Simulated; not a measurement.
# CH2N (doublet): wave-function methods side by side at distance N1–C2 = 1.485 Å, cc-pVDZ, part 2 of 2

Gaussian basis; cc-pVDZ, core rule «outside noble gas», up to 2 orbitals frozen. Earlier steps stand in the parts before.

## 11. CASSCF and MRCISD+Q, 11 electrons in 10 orbitals

Input file in.yaml:

```yaml
crystal:
  periodic: [false, false, false]
  atoms:
    - {symbol: N, position_ang: [0.000000, 0.000000, 0.784226]}
    - {symbol: C, position_ang: [0.000000, 0.000000, -0.700774]}
    - {symbol: H, position_ang: [0.000000, -0.937350, -1.273703]}
    - {symbol: H, position_ang: [0.000000, 0.937349, -1.273703]}
basis:
  gaussian: {orbitals: cc-pVDZ}
magnetization: {spin_polarized: false, initial_magnetization: 1}
correlation: {method: fic_mrcisd_q, electrons: outside_noble_gas, active_space: {window: {electrons: 11, orbitals: 10}, shells: [{species: C, l: s, shell: 2}, {species: C, l: p, shell: 2}, {species: H, l: s, shell: 1}, {species: "N", l: s, shell: 2}, {species: "N", l: p, shell: 2}]}}
```

Started as:

```bash
dft run in.yaml --threads 1 --pin off --events-out ev --progress --plain --max-ram 2393MiB
```

The log of the run, cut to the lines that bear on the results:

```text
Functional definition: HF
  name "HF"
  cite "Fock, Z. Phys. 61, 126 (1930) doi:10.1007/BF01340294"
  parent pbe
[...]
697 factors; integrals over basis functions are off by at most 1.6e-7 eV
[...]
mean field -2540.69392343 eV, -93.3687795419 hartree, gradient 1.3e-6 eV, S^2 0.750000; 7 other end points of the search recorded, 0 dependent functions left out
reference -2540.69392343 eV, -93.3687795419 hartree; 8, 7 occupied and 30, 31 virtual orbitals, 697 factors
state -2544.77829929 eV, -93.5188775862 hartree
contracted CI cycle   1: correlation 0.00000000 eV, 0.0000000000 hartree, residual 2.04e1 eV
contracted CI cycle   2: correlation -4.50742888 eV, -0.1656449561 hartree, residual 3.63e0 eV
contracted CI cycle   3: correlation -4.65075523 eV, -0.1709121022 hartree, residual 6.70e-1 eV
contracted CI cycle   4: correlation -4.65624708 eV, -0.1711139239 hartree, residual 1.55e-1 eV
contracted CI cycle   5: correlation -4.65652620 eV, -0.1711241815 hartree, residual 3.68e-2 eV
contracted CI cycle   6: correlation -4.65654138 eV, -0.1711247394 hartree, residual 8.40e-3 eV
contracted CI cycle   7: correlation -4.65654213 eV, -0.1711247669 hartree, residual 1.93e-3 eV
contracted CI cycle   8: correlation -4.65654217 eV, -0.1711247683 hartree, residual 3.96e-4 eV
state -2544.77829929 eV, -93.5188775862 hartree; corrected -2549.70454646 eV, -93.6999138305 hartree
Total energy: -2549.70454646 eV, -93.6999138305 hartree
Checks for a lower state left out: starts, orbital_swaps
```

It took 10 s on 1 thread of Intel Xeon 6975P-C, shared host; peak memory 0.57 GiB.

From the report: 13,328 determinants; active occupations 1.99, 1.98, 1.97, 1.96, 1.84, 1.00, 0.17, 0.04, 0.02, 0.02.

## 12. CASSCF and NEVPT2, 11 electrons in 10 orbitals

Input file in.yaml:

```yaml
crystal:
  periodic: [false, false, false]
  atoms:
    - {symbol: N, position_ang: [0.000000, 0.000000, 0.784226]}
    - {symbol: C, position_ang: [0.000000, 0.000000, -0.700774]}
    - {symbol: H, position_ang: [0.000000, -0.937350, -1.273703]}
    - {symbol: H, position_ang: [0.000000, 0.937349, -1.273703]}
basis:
  gaussian: {orbitals: cc-pVDZ}
magnetization: {spin_polarized: false, initial_magnetization: 1}
correlation: {method: sc_nevpt2, electrons: outside_noble_gas, active_space: {window: {electrons: 11, orbitals: 10}, shells: [{species: C, l: s, shell: 2}, {species: C, l: p, shell: 2}, {species: H, l: s, shell: 1}, {species: "N", l: s, shell: 2}, {species: "N", l: p, shell: 2}]}}
```

Same command.

The log of the run, cut to the lines that bear on the results:

```text
Functional definition: HF
  name "HF"
  cite "Fock, Z. Phys. 61, 126 (1930) doi:10.1007/BF01340294"
  parent pbe
[...]
697 factors; integrals over basis functions are off by at most 1.6e-7 eV
[...]
mean field -2540.69392343 eV, -93.3687795419 hartree, gradient 1.3e-6 eV, S^2 0.750000; 7 other end points of the search recorded, 0 dependent functions left out
reference -2540.69392343 eV, -93.3687795419 hartree; 8, 7 occupied and 30, 31 virtual orbitals, 697 factors
state -2544.77829929 eV, -93.5188775862 hartree
state -2544.77829929 eV, -93.5188775862 hartree; corrected -2548.75796940 eV, -93.6651277653 hartree
Total energy: -2548.75796940 eV, -93.6651277653 hartree
Checks for a lower state left out: starts, orbital_swaps
```

Wall time 5.5 s (1 thread of Intel Xeon 6975P-C, shared host).

From the report: 13,328 determinants; active occupations 1.99, 1.98, 1.97, 1.96, 1.84, 1.00, 0.17, 0.04, 0.02, 0.02.

## 13. Natural occupations

Natural occupations of the CASSCF valence state about the gap (report; correlated orbitals 2 to 10): 1.980, 1.974, 1.958, 1.838, 1.001, 0.165, 0.045, 0.022, 0.021. The count of effectively unpaired electrons, Σ n²(2 − n)², is 1.20; a single determinant of this spin has 1.

## 14. All levels against the top one

The yardstick is RCCSDT(Q), where the cluster series has nearly closed. Rows without a time come out of other runs: HF, MP2 and CCSD of CCSD(T), CCSDT of CCSDT(Q), CASSCF and MRCISD of the multireference runs.

Differences are taken before rounding.

| method | energy from the lowest RHF (meV) | from RCCSDT(Q) (meV) | time |
| --- | --- | --- | --- |
| RHF | 0.0 | +9023.2 |  |
| UHF | -1097.6 | +7925.7 |  |
| RMP2 | -7837.6 | +1185.7 |  |
| UMP2 | -7205.5 | +1817.7 |  |
| CISD | -7831.8 | +1191.5 | 2.6 s |
| RCCSD | -8581.4 | +441.9 |  |
| UCCSD | -8591.1 | +432.1 |  |
| RCCSD(T) | -8954.8 | +68.5 | 2.1 s |
| UCCSD(T) | -8891.4 | +131.9 | 2.6 s |
| BCCD(T) | -8947.2 | +76.1 | 2.4 s |
| RCCSDT | -8983.6 | +39.7 |  |
| UCCSDT | -8988.1 | +35.2 |  |
| RCCSDT(Q) | -9023.2 | 0 | 18 s |
| UCCSDT(Q) | -9026.7 | -3.5 | 18 s |
| CASSCF pair | -1500.0 | +7523.3 |  |
| NEVPT2 pair | -7979.7 | +1043.5 | 0.45 s |
| MRCISD pair | -8269.1 | +754.1 |  |
| MRCISD+Q pair | -8905.0 | +118.2 | 0.66 s |
| CASSCF valence | -4084.4 | +4938.8 |  |
| NEVPT2 valence | -8064.1 | +959.2 | 5.5 s |
| MRCISD valence | -8740.9 | +282.3 |  |
| MRCISD+Q valence | -9010.6 | +12.6 | 10 s |

NEVPT2 pair (0.45 s, +1043.5 meV); MRCISD+Q pair (0.66 s, +118.2 meV); RCCSD(T) (2.1 s, +68.5 meV); MRCISD+Q valence (10 s, +12.6 meV); UCCSDT(Q) (18 s, -3.5 meV).

## 15. Summary of results

This closing draws on all 2 parts.

| quantity | value |
| --- | --- |
| RCCSDT(Q) below the RHF energy | -9.0232 eV |
| RMP2 from RCCSDT(Q) | +1185.7 meV |
| UMP2 from RCCSDT(Q) | +1817.7 meV |
| RCCSD from RCCSDT(Q) | +441.9 meV |
| RCCSD(T) from RCCSDT(Q) | +68.5 meV |
| UCCSD(T) from RCCSDT(Q) | +131.9 meV |
| UCCSDT(Q) from RCCSDT(Q) | -3.5 meV |
| NEVPT2 pair from RCCSDT(Q) | +1043.5 meV |
| MRCISD+Q pair from RCCSDT(Q) | +118.2 meV |
| NEVPT2 valence from RCCSDT(Q) | +959.2 meV |
| levels within 1 kcal/mol (43 meV) | RCCSDT, UCCSDT, UCCSDT(Q), MRCISD+Q valence |
| T1 diagnostic | 0.033 |
| effectively unpaired electrons | 1.20 |

**Reading.** RCCSD(T) misses by +68.5 meV, 0.8 % of the correlation energy. CCSD(T) misses by +68.5 meV on the restricted determinant and by +131.9 meV on the unrestricted one; the two need not hold the same state or core. The occupations show some static correlation. Of the multireference levels listed MRCISD+Q valence comes nearest in total energy (+12.6 meV), which doesn't show that its space is the better one. These misses are within one basis, not against nature; the frozen cores of restricted and unrestricted runs differ, which can shift their rows.

UCCSDT(Q) reaches 3.5 meV from the reference in 18 s, where RCCSDT(Q) took 18 s; the quickest level in the cost chart, NEVPT2 pair, takes 0.45 s and misses by 1043.5 meV.
